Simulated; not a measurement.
# BNH (doublet): wave-function methods side by side at distance B1–N2 = 1.951 Å, 6-31G

Aim: climb from Hartree-Fock through coupled cluster and multireference methods for BNH (doublet) at one geometry and basis, and see what each rung misses.

The runs use an electronic-structure code, Gaussian basis; 6-31G, core rule «outside noble gas», up to 2 orbitals frozen.

Plan: UHF; CCSD(T) on ROHF; CCSD(T) on UHF; BCCD(T) on ROHF; CISD; CCSDT(Q) on ROHF; CCSDT(Q) on UHF; CISDTQ; CCSDTQ on ROHF; CASSCF and MRCISD+Q, 3 electrons in 3 orbitals; CASSCF and NEVPT2, 3 electrons in 3 orbitals; CASSCF and MRCISD+Q, 9 electrons in 9 orbitals; CASSCF and NEVPT2, 9 electrons in 9 orbitals; Full CI; Full CI in the symmetry of the determinant.

24 further runs of the same task are left out: 5 for a known fault of the program, 16 that didn't finish, 3 set aside as unsound or not needed.

## (1) The geometry

The geometry derives from a PBE0/def2-TZVP stationary point (not a proven minimum). One bond is set to the value named and the two fragments are kept rigid.

3 atoms, charge 0, spin multiplicity 2.

Atoms are counted from 1 here; the program's logs count them from 0.

Bond lengths: N2–H3 0.993 Å.

Coordinates:

```
B     0.0000    0.0000    1.6315
N     0.0000    0.0000   -0.3195
H     0.0000    0.0000   -1.3121
```

In the tables R marks a restricted open-shell determinant and U an unrestricted one; 'pair' is the active space of 3 electrons in 3 orbitals; 'valence' is the active space of 9 electrons in 9 orbitals; energies count from the table's Hartree-Fock row.

## (2) UHF

in.yaml

```yaml
crystal:
  periodic: [false, false, false]
  atoms:
    - {symbol: B, position_ang: [0.000000, 0.000000, 1.631546]}
    - {symbol: N, position_ang: [0.000000, 0.000000, -0.319454]}
    - {symbol: H, position_ang: [0.000000, 0.000000, -1.312093]}
basis:
  gaussian: {orbitals: 6-31G}
magnetization: {spin_polarized: true, initial_magnetization: 1}
hamiltonian: {xc: hf}
output: {orbitals: {seedname: orbitals}}
```

On the command line:

```
dft run in.yaml --threads 1 --pin off --events-out ev --progress --plain --max-ram 2393MiB
```

The program printed:

```text
Functional definition: HF
  name "HF"
  cite "Fock, Z. Phys. 61, 126 (1930) doi:10.1007/BF01340294"
  parent pbe
  exchange = exact_x
  correlation = 0
290 factors; integrals over basis functions are off by at most 3.2e-4 eV
mean field evaluation 1: about -2160.6452 eV, gradient 1.6e1 eV
mean field evaluation 2: about -2160.6462 eV, gradient 1.6e1 eV
mean field evaluation 4: about -2162.4209 eV, gradient 1.5e0 eV
mean field evaluation 8: about -2162.4750 eV, gradient 2.4e-1 eV
mean field evaluation 16: about -2162.4824 eV, gradient 2.9e-1 eV
mean field evaluation 32: about -2162.4799 eV, gradient 2.5e-1 eV
mean field evaluation 64: about -2162.3978 eV, gradient 9.9e-1 eV
mean field evaluation 96: about -2157.0415 eV, gradient 1.8e1 eV
mean field evaluation 128: about -2159.8842 eV, gradient 1.7e1 eV
mean field evaluation 160: about -2162.4667 eV, gradient 2.1e-5 eV
mean field evaluation 192: about -2162.4190 eV, gradient 1.5e0 eV
mean field -2162.48851262 eV, -79.4699870516 hartree, gradient 1.3e-5 eV, S^2 0.922338; 4 other end points of the search recorded, 0 dependent functions left out
reference -2162.48851262 eV, -79.4699870516 hartree; 7, 6 occupied and 13, 14 virtual orbitals, 290 factors
Total energy: -2162.48851262 eV, -79.4699870516 hartree
```

Wall time 0.26 s (1 thread of Arm Neoverse V2, shared host).

From the report: ⟨S²⟩ of the determinant 0.922 (pure doublet: 0.75).

## (3) CCSD(T) on ROHF

in.yaml: that of step 2 with these lines changed.

```diff
@@ -8,4 +8,3 @@
   gaussian: {orbitals: 6-31G}
-magnetization: {spin_polarized: true, initial_magnetization: 1}
-hamiltonian: {xc: hf}
-output: {orbitals: {seedname: orbitals}}
+magnetization: {spin_polarized: false, initial_magnetization: 1}
+correlation: {method: ccsd_t, electrons: outside_noble_gas}
```

The command is unchanged.

The program printed, cut to the lines that bear on the results:

```text
Functional definition: HF
  name "HF"
  cite "Fock, Z. Phys. 61, 126 (1930) doi:10.1007/BF01340294"
  parent pbe
[...]
290 factors; integrals over basis functions are off by at most 3.2e-4 eV
[...]
mean field -2162.37388184 eV, -79.4657744480 hartree, gradient 1.4e-6 eV, S^2 0.750000; 1 other end points of the search recorded, 0 dependent functions left out
[...]
2 core orbitals not correlated: weight in the atoms' cores, before any rotation towards them, 1.000 or more for the frozen orbitals, at most 0.000 for the correlated occupied ones
reference -2162.37388184 eV, -79.4657744480 hartree; 5, 4 occupied and 13, 14 virtual orbitals, 290 factors
second order -3.57803362 eV of doubles, -0.02878804 eV of singles
cycle   1  -3.94538950 eV  change   -3.4e-1 eV  update   1.3e-1
[...]
cycle  15  -4.48146970 eV  change    1.4e-6 eV  update   5.0e-6
perturbative correction -0.20311621 eV, -0.0074643831 hartree
Total energy: -2167.05846775 eV, -79.6379298048 hartree
```

Wall time 0.57 s (1 thread of Arm Neoverse V2, shared host).

From the report: correlation -4.6846 eV; T1 0.051; largest double amplitude 0.10.

## (4) CCSD(T) on UHF

in.yaml: that of step 3 with these lines changed.

```diff
@@ -8,3 +8,3 @@
   gaussian: {orbitals: 6-31G}
-magnetization: {spin_polarized: false, initial_magnetization: 1}
+magnetization: {spin_polarized: true, initial_magnetization: 1}
 correlation: {method: ccsd_t, electrons: outside_noble_gas}
```

The command is unchanged.

The program printed, cut to the lines that bear on the results:

```text
Functional definition: HF
  name "HF"
  cite "Fock, Z. Phys. 61, 126 (1930) doi:10.1007/BF01340294"
  parent pbe
[...]
290 factors; integrals over basis functions are off by at most 3.2e-4 eV
[...]
mean field -2162.48851262 eV, -79.4699870516 hartree, gradient 2.7e-6 eV, S^2 0.922336; 23 other end points of the search recorded, 0 dependent functions left out
determinant -2162.48851262 eV, -79.4699870516 hartree, with singles and doubles -2166.83926767 eV, -79.6298743506 hartree
determinant -2162.46671648 eV, -79.4691860581 hartree, with singles and doubles -2166.82454728 eV, -79.6293333862 hartree
determinant -2162.46533727 eV, -79.4691353731 hartree, with singles and doubles -2166.84193419 eV, -79.6299723431 hartree
determinant -2162.46409469 eV, -79.4690897091 hartree, with singles and doubles -2166.82864478 eV, -79.6294839666 hartree
[...]
determinant -2162.46533727 eV, -79.4691353731 hartree, with singles and doubles -2166.86299330 eV, -79.6307462515 hartree
determinant -2162.46409469 eV, -79.4690897091 hartree, with singles and doubles -2166.86860630 eV, -79.6309525251 hartree
determinant -2162.48270102 eV, -79.4697734789 hartree, with singles and doubles -2166.85092861 eV, -79.6303028819 hartree
determinant -2162.48270102 eV, -79.4697734789 hartree, with singles and doubles -2166.86023784 eV, -79.6306449901 hartree
2 core orbitals not correlated: weight in the atoms' cores, before any rotation towards them, 1.000 or more for the frozen orbitals, at most 0.000 for the correlated occupied ones
reference -2162.48270102 eV, -79.4697734789 hartree; 5, 4 occupied and 13, 14 virtual orbitals, 290 factors
second order -3.54473375 eV of doubles, -0.00000000 eV of singles
cycle   1  -4.37753782 eV  change   -1.0e-6 eV  update   2.9e-6
perturbative correction -0.18882161 eV, -0.0069390663 hartree
Total energy: -2167.04906045 eV, -79.6375840930 hartree
```

Run time: 1.8 s. Hardware: 1 thread of Arm Neoverse V2, shared host.

From the report: ⟨S²⟩ of the determinant 0.838 (pure doublet: 0.75); correlation -4.5664 eV; T1 0.040; largest double amplitude 0.10.

## (5) BCCD(T) on ROHF

in.yaml: that of step 4 with these lines changed.

```diff
@@ -8,3 +8,3 @@
   gaussian: {orbitals: 6-31G}
-magnetization: {spin_polarized: true, initial_magnetization: 1}
-correlation: {method: ccsd_t, electrons: outside_noble_gas}
+magnetization: {spin_polarized: false, initial_magnetization: 1}
+correlation: {method: bccd_t, electrons: outside_noble_gas}
```

Launched as before.

The program printed, cut to the lines that bear on the results:

```text
Functional definition: HF
  name "HF"
  cite "Fock, Z. Phys. 61, 126 (1930) doi:10.1007/BF01340294"
  parent pbe
[...]
290 factors; integrals over basis functions are off by at most 3.2e-4 eV
[...]
mean field -2162.37388184 eV, -79.4657744480 hartree, gradient 1.4e-6 eV, S^2 0.750000; 1 other end points of the search recorded, 0 dependent functions left out
[...]
2 core orbitals not correlated: weight in the atoms' cores, before any rotation towards them, 1.000 or more for the frozen orbitals, at most 0.000 for the correlated occupied ones
reference -2162.37388184 eV, -79.4657744480 hartree; 5, 4 occupied and 13, 14 virtual orbitals, 290 factors
second order -3.57803362 eV of doubles, -0.02878804 eV of singles
cycle   1  -3.95837817 eV  change   -3.5e-1 eV  update   1.3e-1
[...]
cycle  17  -4.43750076 eV  change    3.6e-6 eV  update   5.7e-6
perturbative correction -0.24446149 eV, -0.0089837940 hartree
Total energy: -2167.05584409 eV, -79.6378333870 hartree
```

Run time: 0.72 s. Hardware: 1 thread of Arm Neoverse V2, shared host.

From the report: correlation -4.6820 eV; largest double amplitude 0.11.

## (6) CISD

in.yaml: that of step 5 with these lines changed.

```diff
@@ -9,2 +9,2 @@
 magnetization: {spin_polarized: false, initial_magnetization: 1}
-correlation: {method: bccd_t, electrons: outside_noble_gas}
+correlation: {active_space: {ras: {orbitals: [4, 1, 13], electrons: 9, max_holes: 2, max_particles: 2}, fixed_orbitals: true}}
```

The command is unchanged.

The program printed:

```text
Functional definition: HF
  name "HF"
  cite "Fock, Z. Phys. 61, 126 (1930) doi:10.1007/BF01340294"
  parent pbe
  exchange = exact_x
  correlation = 0
290 factors; integrals over basis functions are off by at most 3.2e-4 eV
mean field evaluation 1: about -2160.6613 eV, gradient 2.2e1 eV
mean field evaluation 2: about -2160.6621 eV, gradient 2.2e1 eV
mean field evaluation 4: about -2162.1896 eV, gradient 3.8e0 eV
mean field evaluation 8: about -2162.3733 eV, gradient 2.3e-1 eV
mean field evaluation 16: about -2162.3739 eV, gradient 1.4e-2 eV
mean field -2162.37388184 eV, -79.4657744480 hartree, gradient 1.4e-6 eV, S^2 0.750000; 1 other end points of the search recorded, 0 dependent functions left out
reference -2162.37388184 eV, -79.4657744480 hartree; 7, 6 occupied and 13, 14 virtual orbitals, 290 factors
state -2166.52219597 eV, -79.6182221803 hartree
Total energy: -2166.52219597 eV, -79.6182221803 hartree
```

Run time: 0.51 s. Hardware: 1 thread of Arm Neoverse V2, shared host.

From the report: 2,264 determinants.

## (7) CCSDT(Q) on ROHF

in.yaml: that of step 6 with these lines changed.

```diff
@@ -9,2 +9,2 @@
 magnetization: {spin_polarized: false, initial_magnetization: 1}
-correlation: {active_space: {ras: {orbitals: [4, 1, 13], electrons: 9, max_holes: 2, max_particles: 2}, fixed_orbitals: true}}
+correlation: {method: ccsdt_q, electrons: outside_noble_gas}
```

Same command.

The program printed, cut to the lines that bear on the results:

```text
Functional definition: HF
  name "HF"
  cite "Fock, Z. Phys. 61, 126 (1930) doi:10.1007/BF01340294"
  parent pbe
[...]
451 factors; integrals over basis functions are off by at most 5.7e-8 eV
[...]
mean field -2162.37387178 eV, -79.4657740784 hartree, gradient 1.4e-6 eV, S^2 0.750000; 1 other end points of the search recorded, 0 dependent functions left out
[...]
2 core orbitals not correlated: weight in the atoms' cores, before any rotation towards them, 1.000 or more for the frozen orbitals, at most 0.000 for the correlated occupied ones
reference -2162.37387178 eV, -79.4657740784 hartree; 5, 4 occupied and 13, 14 virtual orbitals, 451 factors
second order -3.57806595 eV of doubles, -0.02878748 eV of singles
cycle   1  -3.94540598 eV  change   -3.4e-1 eV  update   1.4e-1
[...]
cycle  27  -4.72190174 eV  change   -2.0e-7 eV  update   4.0e-7
perturbative correction -0.02064365 eV, -0.0007586401 hartree
Total energy: -2167.11641717 eV, -79.6400594069 hartree
```

Wall time 3.8 s (1 thread of Arm Neoverse V2, shared host).

From the report: correlation -4.7425 eV; T1 0.055; largest double amplitude 0.12.

## (8) CCSDT(Q) on UHF

in.yaml: that of step 7 with these lines changed.

```diff
@@ -8,3 +8,3 @@
   gaussian: {orbitals: 6-31G}
-magnetization: {spin_polarized: false, initial_magnetization: 1}
+magnetization: {spin_polarized: true, initial_magnetization: 1}
 correlation: {method: ccsdt_q, electrons: outside_noble_gas}
```

Same command.

The program printed, cut to the lines that bear on the results:

```text
Functional definition: HF
  name "HF"
  cite "Fock, Z. Phys. 61, 126 (1930) doi:10.1007/BF01340294"
  parent pbe
[...]
451 factors; integrals over basis functions are off by at most 5.7e-8 eV
[...]
mean field -2162.48850334 eV, -79.4699867105 hartree, gradient 2.5e-6 eV, S^2 0.922350; 23 other end points of the search recorded, 0 dependent functions left out
determinant -2162.48850334 eV, -79.4699867105 hartree, with singles and doubles -2166.83926745 eV, -79.6298743424 hartree
determinant -2162.46670746 eV, -79.4691857265 hartree, with singles and doubles -2166.82454466 eV, -79.6293332900 hartree
determinant -2162.46532743 eV, -79.4691350116 hartree, with singles and doubles -2166.84193531 eV, -79.6299723844 hartree
determinant -2162.46408467 eV, -79.4690893409 hartree, with singles and doubles -2166.82864235 eV, -79.6294838773 hartree
[...]
determinant -2162.46532743 eV, -79.4691350116 hartree, with singles and doubles -2166.86299447 eV, -79.6307462941 hartree
determinant -2162.46408467 eV, -79.4690893409 hartree, with singles and doubles -2166.86860888 eV, -79.6309526200 hartree
determinant -2162.48268975 eV, -79.4697730651 hartree, with singles and doubles -2166.85093059 eV, -79.6303029550 hartree
determinant -2162.48268975 eV, -79.4697730651 hartree, with singles and doubles -2166.86023974 eV, -79.6306450600 hartree
2 core orbitals not correlated: weight in the atoms' cores, before any rotation towards them, 1.000 or more for the frozen orbitals, at most 0.000 for the correlated occupied ones
reference -2162.48268975 eV, -79.4697730651 hartree; 5, 4 occupied and 13, 14 virtual orbitals, 451 factors
second order -3.54476457 eV of doubles, -0.00000000 eV of singles
cycle   1  -3.88400222 eV  change   -3.4e-1 eV  update   1.2e-1
[...]
cycle  25  -4.61420668 eV  change   -3.0e-7 eV  update   2.7e-7
perturbative correction -0.03602782 eV, -0.0013239979 hartree
Total energy: -2167.13292425 eV, -79.6406660307 hartree
```

Run time: 4.8 s. Hardware: 1 thread of Arm Neoverse V2, shared host.

From the report: ⟨S²⟩ of the determinant 0.838 (pure doublet: 0.75); correlation -4.6502 eV; T1 0.046; largest double amplitude 0.12.

## (9) CISDTQ

in.yaml: that of step 8 with these lines changed.

```diff
@@ -8,3 +8,3 @@
   gaussian: {orbitals: 6-31G}
-magnetization: {spin_polarized: true, initial_magnetization: 1}
-correlation: {method: ccsdt_q, electrons: outside_noble_gas}
+magnetization: {spin_polarized: false, initial_magnetization: 1}
+correlation: {active_space: {ras: {orbitals: [4, 1, 13], electrons: 9, max_holes: 4, max_particles: 4}, fixed_orbitals: true}}
```

Launched as before.

The program printed:

```text
Functional definition: HF
  name "HF"
  cite "Fock, Z. Phys. 61, 126 (1930) doi:10.1007/BF01340294"
  parent pbe
  exchange = exact_x
  correlation = 0
290 factors; integrals over basis functions are off by at most 3.2e-4 eV
mean field evaluation 1: about -2160.6613 eV, gradient 2.2e1 eV
mean field evaluation 2: about -2160.6621 eV, gradient 2.2e1 eV
mean field evaluation 4: about -2162.1896 eV, gradient 3.8e0 eV
mean field evaluation 8: about -2162.3733 eV, gradient 2.3e-1 eV
mean field evaluation 16: about -2162.3739 eV, gradient 1.4e-2 eV
mean field -2162.37388184 eV, -79.4657744480 hartree, gradient 1.4e-6 eV, S^2 0.750000; 1 other end points of the search recorded, 0 dependent functions left out
reference -2162.37388184 eV, -79.4657744480 hartree; 7, 6 occupied and 13, 14 virtual orbitals, 290 factors
state -2167.08631653 eV, -79.6389532287 hartree
Total energy: -2167.08631653 eV, -79.6389532287 hartree
```

It took 6.5 s on 1 thread of Arm Neoverse V2, shared host.

From the report: 257,642 determinants.

## (10) CCSDTQ on ROHF

in.yaml: that of step 9 with these lines changed.

```diff
@@ -9,2 +9,2 @@
 magnetization: {spin_polarized: false, initial_magnetization: 1}
-correlation: {active_space: {ras: {orbitals: [4, 1, 13], electrons: 9, max_holes: 4, max_particles: 4}, fixed_orbitals: true}}
+correlation: {method: ccsdtq, electrons: outside_noble_gas}
```

Launched as before.

The program printed, cut to the lines that bear on the results:

```text
Functional definition: HF
  name "HF"
  cite "Fock, Z. Phys. 61, 126 (1930) doi:10.1007/BF01340294"
  parent pbe
[...]
451 factors; integrals over basis functions are off by at most 5.7e-8 eV
[...]
mean field -2162.37387178 eV, -79.4657740784 hartree, gradient 1.4e-6 eV, S^2 0.750000; 1 other end points of the search recorded, 0 dependent functions left out
[...]
2 core orbitals not correlated: weight in the atoms' cores, before any rotation towards them, 1.000 or more for the frozen orbitals, at most 0.000 for the correlated occupied ones
reference -2162.37387178 eV, -79.4657740784 hartree; 5, 4 occupied and 13, 14 virtual orbitals, 451 factors
second order -3.57806595 eV of doubles, -0.02878748 eV of singles
cycle   1  -3.94540598 eV  change   -3.4e-1 eV  update   1.4e-1
[...]
cycle  29  -4.74856692 eV  change    2.1e-7 eV  update   4.1e-7
Total energy: -2167.12243870 eV, -79.6402806939 hartree
```

Wall time 38 s (1 thread of Arm Neoverse V2, shared host); peak memory 0.31 GiB.

From the report: correlation -4.7486 eV; T1 0.054; largest double amplitude 0.12.

## (11) CASSCF and MRCISD+Q, 3 electrons in 3 orbitals

in.yaml: that of step 10 with these lines changed.

```diff
@@ -9,2 +9,2 @@
 magnetization: {spin_polarized: false, initial_magnetization: 1}
-correlation: {method: ccsdtq, electrons: outside_noble_gas}
+correlation: {method: fic_mrcisd_q, electrons: outside_noble_gas, active_space: {window: {electrons: 3, orbitals: 3}}}
```

The command is unchanged.

The program printed, cut to the lines that bear on the results:

```text
Functional definition: HF
  name "HF"
  cite "Fock, Z. Phys. 61, 126 (1930) doi:10.1007/BF01340294"
  parent pbe
[...]
290 factors; integrals over basis functions are off by at most 3.2e-4 eV
[...]
mean field -2162.37388184 eV, -79.4657744480 hartree, gradient 1.4e-6 eV, S^2 0.750000; 1 other end points of the search recorded, 0 dependent functions left out
reference -2162.37388184 eV, -79.4657744480 hartree; 7, 6 occupied and 13, 14 virtual orbitals, 290 factors
state -2162.90556100 eV, -79.4853132966 hartree
contracted CI cycle   1: correlation 0.00000000 eV, 0.0000000000 hartree, residual 1.49e1 eV
contracted CI cycle   2: correlation -3.30168496 eV, -0.1213346845 hartree, residual 3.36e0 eV
contracted CI cycle   3: correlation -3.61180647 eV, -0.1327314396 hartree, residual 1.72e0 eV
contracted CI cycle   4: correlation -3.68529595 eV, -0.1354321283 hartree, residual 6.33e-1 eV
[...]
contracted CI cycle   9: correlation -3.74475854 eV, -0.1376173380 hartree, residual 1.68e-2 eV
contracted CI cycle  10: correlation -3.74476575 eV, -0.1376176030 hartree, residual 7.72e-3 eV
contracted CI cycle  11: correlation -3.74476706 eV, -0.1376176513 hartree, residual 3.10e-3 eV
contracted CI cycle  12: correlation -3.74476728 eV, -0.1376176591 hartree, residual 1.17e-3 eV
contracted CI cycle  13: correlation -3.74476731 eV, -0.1376176604 hartree, residual 4.99e-4 eV
state -2162.89482458 eV, -79.4849187405 hartree; corrected -2167.07732590 eV, -79.6386228290 hartree
state -2162.89482458 eV, -79.4849187405 hartree; corrected -2167.07732590 eV, -79.6386228290 hartree
the orbitals are reached from a further start. From the first start the search ends at -2162.90520673 eV, -79.4853002775 hartree
WARN: the results are in doubt because another end's mean lies 0.011 eV lower, and its corrected mean 0.079 eV higher
Total energy: -2167.07732590 eV, -79.6386228290 hartree
In doubt: another end's mean lies 0.011 eV lower, and its corrected mean 0.079 eV higher
```

Wall time 0.66 s (1 thread of Arm Neoverse V2, shared host).

From the report: 9 determinants; active occupations 1.96, 1.00, 0.04. Mind the lines of doubt at the end of the log.

## (12) CASSCF and NEVPT2, 3 electrons in 3 orbitals

in.yaml: that of step 11 with these lines changed.

```diff
@@ -9,2 +9,2 @@
 magnetization: {spin_polarized: false, initial_magnetization: 1}
-correlation: {method: fic_mrcisd_q, electrons: outside_noble_gas, active_space: {window: {electrons: 3, orbitals: 3}}}
+correlation: {method: sc_nevpt2, electrons: outside_noble_gas, active_space: {window: {electrons: 3, orbitals: 3}}}
```

Same command.

The program printed, cut to the lines that bear on the results:

```text
Functional definition: HF
  name "HF"
  cite "Fock, Z. Phys. 61, 126 (1930) doi:10.1007/BF01340294"
  parent pbe
[...]
290 factors; integrals over basis functions are off by at most 3.2e-4 eV
[...]
mean field -2162.37388184 eV, -79.4657744480 hartree, gradient 1.4e-6 eV, S^2 0.750000; 1 other end points of the search recorded, 0 dependent functions left out
reference -2162.37388184 eV, -79.4657744480 hartree; 7, 6 occupied and 13, 14 virtual orbitals, 290 factors
state -2162.90556100 eV, -79.4853132966 hartree
state -2162.90556100 eV, -79.4853132966 hartree; corrected -2166.11271401 eV, -79.6031739961 hartree
state -2162.89482458 eV, -79.4849187405 hartree
state -2162.89482458 eV, -79.4849187405 hartree; corrected -2166.05220944 eV, -79.6009504942 hartree
state -2162.90556100 eV, -79.4853132966 hartree; corrected -2166.11271401 eV, -79.6031739961 hartree
Total energy: -2166.11271401 eV, -79.6031739961 hartree
```

Run time: 0.33 s. Hardware: 1 thread of Arm Neoverse V2, shared host.

From the report: 4 determinants; active occupations 1.92, 1.00, 0.08.

(Part 1 of 2 ends here.)
